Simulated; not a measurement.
# Formation enthalpy of rock-salt MgSe: levels of theory against measurement

Reference value: -1.52 eV/atom (measured, 298 K, no zero-point or thermal correction; as tabulated in Zhang et al. (2018), doi:10.1038/s41524-018-0065-z).

```csv
level (code),value (eV/atom)
LDA,-1.293
PBE,-1.241
PBE-D4,-1.322
r²SCAN+rVV10,?
PBE0,-1.415
```

Q: Some entries are withheld; supply them.

A: 
- r²SCAN+rVV10, value (eV/atom): -1.473

Differences against the reference: LDA +0.227 eV/atom, PBE +0.279 eV/atom, PBE-D4 +0.198 eV/atom, r²SCAN+rVV10 +0.047 eV/atom, PBE0 +0.105 eV/atom.

Of the ranked levels r²SCAN+rVV10 (+0.047 eV/atom) comes nearest. Among them PBE (+0.279 eV/atom) misses by most.

The measured value isn't corrected to a static lattice, so vibrations enter the comparison.  PBE-D4: a distance lies near a switch of the dispersion term, which can move the cell. Each level is taken at its own relaxed cell. The program's density-functional and Hartree–Fock values are scalar-relativistic unless marked +SOC, with PAW data made under PBE.

Differences are worked out from the printed values.
